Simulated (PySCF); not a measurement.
# SO2 (sulfur dioxide): r2SCAN/STO-3G

What is the vertical ionisation energy of SO2 (sulfur dioxide) at r2SCAN/STO-3G? 

The calculation is run with PySCF 2.14.0.

14 further runs of the same task are left out: 7 that didn't finish, 7 set aside as unsound or not needed.

**Measured values to compare with.**

From NIST CCCBDB, for the gas: vertical ionisation energy 12.5 eV.

How close the calculation comes is told below.

**1. Starting point**

SO2 has 3 atoms, charge 0, and is taken as a singlet. SMILES: `O=S=O`. The shape is that of a PBE0-D4/def2-TZVP optimisation.

Bond lengths: O1–S2 1.431 Å, S2–O3 1.431 Å. Angles: O1–S2–O3 118.9°.

**2. A single-point energy at r2SCAN/STO-3G**

geometry.xyz

```xyz
3
O2S
O     -0.974420     0.645900    -0.459510
S      0.269520     0.357380     0.186790
O      0.704900    -1.003280     0.272720
```

run.py

```python
from pyscf import gto, dft

system = gto.Mole()
system.atom = 'geometry.xyz'
system.basis = 'sto-3g'
system.max_memory = 1860
system.verbose = 4
system.build()

mf = dft.RKS(system)
mf.xc = 'r2scan'
mf.conv_tol = 1e-10
mf.grids.level = 5
mf.kernel()
if not mf.converged:
    mf = mf.newton().run(mf.mo_coeff, mf.mo_occ)

etot = mf.e_tot
print(f'total energy: {etot:.8f} hartree')
```

Run with:

```bash
$ OMP_NUM_THREADS=1 python run.py
```

What it wrote:

```text
PySCF version 2.14.0

[INPUT] num. atoms = 3
[INPUT] num. electrons = 32
[INPUT] charge = 0
[INPUT] spin (= nelec alpha-beta = 2S) = 0
[INPUT] symmetry False subgroup None
[INPUT] Mole.unit = angstrom
[INPUT] Symbol           X                Y                Z      unit          X                Y                Z       unit  Magmom
[INPUT]  1 O     -0.974420000000   0.645900000000  -0.459510000000 AA   -1.841386930299   1.220574103857  -0.868348051499 Bohr   0.0
[INPUT]  2 S      0.269520000000   0.357380000000   0.186790000000 AA    0.509318985093   0.675350322397   0.352981942808 Bohr   0.0
[INPUT]  3 O      0.704900000000  -1.003280000000   0.272720000000 AA    1.332067945206  -1.895924426254   0.515366108691 Bohr   0.0

nuclear repulsion = 108.393821885227
number of shells = 11
number of NR pGTOs = 57
number of NR cGTOs = 19
basis = sto-3g
ecp = {}

******** <class 'pyscf.dft.rks.RKS'> ********
method = RKS
initial guess = minao
damping factor = 0
level_shift factor = 0
DIIS = <class 'pyscf.scf.diis.CDIIS'>
diis_start_cycle = 1
diis_space = 8
diis_damp = 0
SCF conv_tol = 1e-10
SCF conv_tol_grad = None
SCF max_cycles = 50
direct_scf = True
direct_scf_tol = 1e-13
XC library pyscf.dft.libxc version 7.0.0
    S. Lehtola, C. Steigemann, M. J.T. Oliveira, and M. A.L. Marques.,  SoftwareX 7, 1–5 (2018)
XC functionals = r2scan
    J. W. Furness, A. D. Kaplan, J. Ning, J. P. Perdew, and J. Sun.,  J. Phys. Chem. Lett. 11, 8208-8215 (2020)
    J. W. Furness, A. D. Kaplan, J. Ning, J. P. Perdew, and J. Sun.,  J. Phys. Chem. Lett. 11, 9248-9248 (2020)
    J. W. Furness, A. D. Kaplan, J. Ning, J. P. Perdew, and J. Sun.,  J. Phys. Chem. Lett. 11, 8208-8215 (2020)
    J. W. Furness, A. D. Kaplan, J. Ning, J. P. Perdew, and J. Sun.,  J. Phys. Chem. Lett. 11, 9248-9248 (2020)
radial grids:
    Treutler-Ahlrichs [JCP 102, 346 (1995); DOI:10.1063/1.469408] (M4) radial grids

becke partition: Becke, JCP 88, 2547 (1988); DOI:10.1063/1.454033
pruning grids: <function nwchem_prune>
grids dens level: 5
symmetrized grids: False
atomic radii adjust function: <function treutler_atomic_radii_adjust>
small_rho_cutoff = 0
Set gradient conv threshold to 1e-05
Initial guess from minao.
tot grids = 129008
init E= -542.64737668748
  HOMO = -0.290680145348266  LUMO = -0.120236633917636  gap/eV = 4.63800
cycle= 1 E= -541.55570650307  delta_E= 1.09  |g|= 0.927  |ddm|= 3.13
  HOMO = 0.0693001666229765  LUMO = 0.125747188477417  gap/eV = 1.53600
cycle= 2 E= -541.418205070332  delta_E= 0.138  |g|= 1.04  |ddm|= 3.21
  HOMO = -0.079367662341868  LUMO = 0.0188400921899121  gap/eV = 2.67237
cycle= 3 E= -541.887957985112  delta_E= -0.47  |g|= 0.0234  |ddm|=    2
  HOMO = -0.0847499226777247  LUMO = 0.0109603698044425  gap/eV = 2.60441
cycle= 4 E= -541.888172060278  delta_E= -0.000214  |g|= 0.00262  |ddm|= 0.0472
  HOMO = -0.0843609357646166  LUMO = 0.0112281003546541  gap/eV = 2.60111
cycle= 5 E= -541.888174218412  delta_E= -2.16e-06  |g|= 0.001  |ddm|= 0.00409
  HOMO = -0.0843562142898233  LUMO = 0.0112298780309439  gap/eV = 2.60103
cycle= 6 E= -541.888174073458  delta_E= 1.45e-07  |g|= 0.00124  |ddm|= 0.00244
  HOMO = -0.0843468978073759  LUMO = 0.0112332325362517  gap/eV = 2.60087
cycle= 7 E= -541.888174505294  delta_E= -4.32e-07  |g|= 2.74e-05  |ddm|= 0.00139
  HOMO = -0.0843440685149609  LUMO = 0.0112352885097566  gap/eV = 2.60085
cycle= 8 E= -541.888174505565  delta_E= -2.71e-10  |g|= 1.93e-06  |ddm|= 3.81e-05
  HOMO = -0.0843438814235848  LUMO = 0.0112353967686109  gap/eV = 2.60084
cycle= 9 E= -541.888174505568  delta_E= -2.61e-12  |g|= 3.27e-08  |ddm|= 2.81e-06
  HOMO = -0.0843438740055876  LUMO = 0.011235400475776  gap/eV = 2.60084
Extra cycle  E= -541.888174505567  delta_E= 1.25e-12  |g|= 5.05e-08  |ddm|= 1.26e-07
converged SCF energy = -541.888174505567
total energy: -541.88817451 hartree
```

Run time: 2.1 s. Hardware: 1 thread of AMD EPYC 9R45 (Zen 5), shared host; peak memory 0.2 GiB.

**3. The doublet cation, same level**

start.xyz

```xyz
3

O     -0.974420     0.645900    -0.459510
S      0.269520     0.357380     0.186790
O      0.704900    -1.003280     0.272720
```

input.py

```python
from pyscf import gto, dft

mol = gto.M(
    atom='start.xyz',
    basis='sto-3g',
    spin=1,
    verbose=3,
    max_memory=1860,
    charge=1,
)

mf = dft.UKS(mol)
mf.xc = 'r2scan'
mf.grids.level = 5
mf.conv_tol = 1e-10
mf.kernel()
if not mf.converged:
    mf = mf.newton().run(mf.mo_coeff, mf.mo_occ)

e_tot = mf.e_tot
print(f'total energy: {e_tot:.8f} hartree')
```

Run with:

```bash
$ OMP_NUM_THREADS=1 python input.py
```

What it wrote:

```text
WARN: HOMO -0.290680145348264 >= LUMO -0.290680145348265

converged SCF energy = -541.607174871054  <S^2> = 0.75520349  2S+1 = 2.0051967
total energy: -541.60717487 hartree
```

It took 3.3 s on 1 thread of AMD EPYC 9R45 (Zen 5), shared host; peak memory 0.21 GiB.

**4. What came out**

At r2SCAN/STO-3G:

```
                                          quantity          value
                         singlet SO2: total energy  -541.88817 Eh
                        singlet SO2: dipole moment         1.33 D
                          singlet SO2: HOMO energy       -2.30 eV
                          singlet SO2: LUMO energy        0.31 eV
                        singlet SO2: HOMO–LUMO gap        2.60 eV
                      doublet cation: total energy  -541.60717 Eh
doublet cation: HOMO energy (highest over α and β)      -14.55 eV
 doublet cation: LUMO energy (lowest over α and β)      -12.87 eV
                              doublet cation: ⟨S²⟩          0.755
vertical ionisation energy (to the doublet cation)       7.646 eV
```

Removing an electron at fixed nuclei costs 7.65 eV (738 kJ/mol). The negative HOMO energy of the first species, 2.30 eV, lies 5.35 eV below that difference. The measured vertical value is 12.50 eV (NIST CCCBDB): this level is 4.85 eV (39 %) too low. In a minimal basis such a difference can be off by several eV, whatever the method. Mulliken charges (singlet SO2) run from -0.38 on O1 to +0.77 on S2.
